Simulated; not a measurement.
Cs:
```
CELL_PARAMETERS angstrom
     -2.87936     2.87936     2.87936
      2.87936    -2.87936     2.87936
      2.87936     2.87936    -2.87936
ATOMIC_POSITIONS crystal
  Cs 0.00000 0.00000 0.00000
```

Relaxed with LDA.

Question: List the phonon frequencies at the special points (DFPT on a 3×3×3 q-mesh, Fourier-interpolated; LDA (plane waves, PAW)).

Answer: In cm⁻¹.

```
q  frequencies
-  -----------
Γ        0 0 0
H     37 37 37
N      8 24 41
P     30 30 30
```

Space group Im-3m (bcc (W type)). The cell was relaxed with LDA under the symmetry of its start. The volume lies 13 % below the measured one (static lattice; 0 K; as given in Gábor I. Csonka, John P. Perdew, Adrienn Ruzsinszky et al., Physical Review B (2009), arXiv:0903.4037). As this level gives no gap, phonon frequencies hold no LO–TO term and depend on the k-mesh and smearing (Fermi–Dirac, 0.1 eV here). Spin–orbit coupling is left out wherever it is not named.

Potentials: the earlier of the program's two PAW sets. The files were generated under PBE; for other functionals the program regenerates the frozen cores, and for LDA and PBEsol the local potential too.
